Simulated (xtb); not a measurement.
xtb input (GFN2-xTB):

```bash
xtb mol.xyz --gfn 2 --ohess tight --chrg 1 --uhf 0
```
mol.xyz:
```
3

P     -0.00779347    -0.03017108     0.66558382
H      0.03599304     1.06280957    -0.31295861
H      0.03296693    -0.99342368    -0.34523099
```

Output:

```
           -------------------------------------------------
          |                Calculation Setup                |
           -------------------------------------------------

           -------------------------------------------------
          |                 G F N 2 - x T B                 |
           -------------------------------------------------

        Reference                      10.1021/acs.jctc.8b01176
      * Hamiltonian:
        H0-scaling (s, p, d)           1.850000    2.230000    2.230000
        zeta-weighting                 0.500000
      * Dispersion:
        s8                             2.700000
        a1                             0.520000
        a2                             5.000000
        s9                             5.000000
      * Repulsion:
        kExp                           1.500000    1.000000
        rExp                           1.000000
      * Coulomb:
        alpha                          2.000000
        third order                    shell-resolved
        anisotropic                    true
        a3                             3.000000
        a5                             4.000000
        cn-shift                       1.200000
        cn-exp                         4.000000
        max-rad                        5.000000

          ...................................................
          :                      SETUP                      :
          :.................................................:
          :  # basis functions                  12          :
          :  # atomic orbitals                  11          :
          :  # shells                            5          :
          :  # electrons                         6          :
          :  max. iterations                   250          :
          :  Hamiltonian                  GFN2-xTB          :
          :  restarted?                      false          :
          :  GBSA solvation                  false          :
          :  PC potential                    false          :
          :  electronic temp.          300.0000000     K    :
          :  accuracy                    1.0000000          :
          :  -> integral cutoff          0.2500000E+02      :
          :  -> integral neglect         0.1000000E-07      :
          :  -> SCF convergence          0.1000000E-05 Eh   :
          :  -> wf. convergence          0.1000000E-03 e    :
          :  Broyden damping             0.4000000          :
          :  net charge                          1          :
          :  unpaired electrons                  0          :
          ...................................................

 iter      E             dE          RMSdq      gap      omega  full diag
   1     -2.9664097 -0.296641E+01  0.198E+01    2.70       0.0  T
   2     -2.9998283 -0.334186E-01  0.117E+01    2.23       1.0  T
   3     -3.0021197 -0.229137E-02  0.244E+00    1.73       1.0  T
   4     -3.0040909 -0.197121E-02  0.751E-01    1.96       1.0  T
   5     -3.0044496 -0.358755E-03  0.178E-01    1.89       1.0  T
   6     -3.0044643 -0.146854E-04  0.183E-02    1.91       3.2  T
[...]
     1  15 P    1.928 --     3 H    0.964     2 H    0.964
     2   1 H    0.967 --     1 P    0.964
     3   1 H    0.967 --     1 P    0.964
 ---------------------------------------------------------------------------

Topologies differ in total number of bonds
Writing topology from bond orders to xtbtopo.mol

molecular dipole:
                 x           y           z       tot (Debye)
 q only:        0.015       0.010       0.556
   full:        0.029       0.019       0.234       0.601
molecular quadrupole (traceless):
                xx          xy          yy          xz          yz          zz
 q only:       -1.239       0.004       0.860      -0.036       0.034       0.379
  q+dip:       -1.604       0.006       1.664      -0.052       0.056      -0.061
Molecule has the following symmetry elements: (C2) 2*(sigma)
It seems to be the C2v point group
   full:        0.882      -0.002       0.723       0.119       0.072      -1.605

           -------------------------------------------------
          |                Geometry Summary                 |
           -------------------------------------------------

      molecular mass/u    :       32.9896435
   center of mass at/Å    :       -0.0043866      -0.0026307       0.5865937
  moments of inertia/u·Å² :        0.1765542E+01   0.2173094E+01   0.3938636E+01
rotational constants/cm⁻¹ :        0.9548136E+01   0.7757432E+01   0.4280069E+01

           -------------------------------------------------
          |               Frequency Printout                |
           -------------------------------------------------
 projected vibrational frequencies (cm⁻¹)
eigval :       -0.00    -0.00    -0.00     0.00     0.00     0.00
eigval :     1027.89  2218.36  2241.99
 reduced masses (amu)
   1:  3.72   2:  2.60   3: 26.32   4: 28.29   5:  4.91   6: 27.26   7:  2.01   8:  1.84
   9:  2.02
 IR intensities (km·mol⁻¹)
   1: 45.67   2: 75.00   3: 24.90   4: 23.41   5: 52.88   6: 38.56   7:  4.00   8:  0.03
   9:  2.02
 Raman intensities (Ä⁴*amu⁻¹)
   1:  0.00   2:  0.00   3:  0.00   4:  0.00   5:  0.00   6:  0.00   7:  0.00   8:  0.00
   9:  0.00
 output can be read by thermo (or use thermo option).
 writing <g98.out> molden fake output.
 recommended (thermochemical) frequency scaling factor: 1.0
           -------------------------------------------------
          |             Thermodynamic Functions             |
           -------------------------------------------------

c2v symmetry found (for desy threshold:  0.10E+00) used in thermo

          ...................................................
          :                      SETUP                      :
          :.................................................:
          :  # frequencies                           3      :
          :  # imaginary freq.                       0      :
          :  linear?                             false      :
          :  only rotor calc.                    false      :
          :  symmetry                              c2v      :
          :  rotational number                       2      :
          :  scaling factor                  1.0000000      :
          :  rotor cutoff                   50.0000000 cm⁻¹ :
          :  imag. cutoff                  -20.0000000 cm⁻¹ :
          :.................................................:

    mode    ω/cm⁻¹     T·S(HO)/kcal·mol⁻¹    T·S(FR)/kcal·mol⁻¹   T·S(vib)
   ------------------------------------------------------------------------
   ------------------------------------------------------------------------

   temp. (K)  partition function   enthalpy   heat capacity  entropy
                                   cal/mol     cal/K/mol   cal/K/mol   J/K/mol
 298.15  VIB   1.01                   21.022      0.357      0.085
         ROT   148.                  888.752      2.981     12.918
         INT   150.                  909.774      3.338     13.003
         TR   0.183E+27             1481.254      4.968     36.396
         TOT                        2391.0278     8.3065    49.3985   206.6833

       T/K    H(0)-H(T)+PV         H(T)/Eh          T*S/Eh         G(T)/Eh
   ------------------------------------------------------------------------
    298.15    0.381035E-02    0.163135E-01    0.234708E-01   -0.715734E-02
   ------------------------------------------------------------------------

         :::::::::::::::::::::::::::::::::::::::::::::::::::::
         ::                  THERMODYNAMIC                  ::
         :::::::::::::::::::::::::::::::::::::::::::::::::::::
         :: total free energy          -2.998540804297 Eh   ::
         ::.................................................::
         :: total energy               -2.991383459760 Eh   ::
         :: zero point energy           0.012503130599 Eh   ::
         :: G(RRHO) w/o ZPVE           -0.019660475135 Eh   ::
         :: G(RRHO) contrib.           -0.007157344537 Eh   ::
Note: The following floating-point exceptions are signalling: IEEE_DENORMAL
normal termination of xtb
         :::::::::::::::::::::::::::::::::::::::::::::::::::::

optimized geometry written to: xtbopt.xyz

           -------------------------------------------------
          | TOTAL ENERGY               -2.991383459760 Eh   |
          | TOTAL ENTHALPY             -2.975069983851 Eh   |
          | TOTAL FREE ENERGY          -2.998540804297 Eh   |
          | GRADIENT NORM               0.000156382680 Eh/α |
          | HOMO-LUMO GAP               1.850799343757 eV   |
           -------------------------------------------------

------------------------------------------------------------------------
------------------------------------------------------------------------
 total:
 SCF:
 ANC optimizer:
 analytical hessian:
```
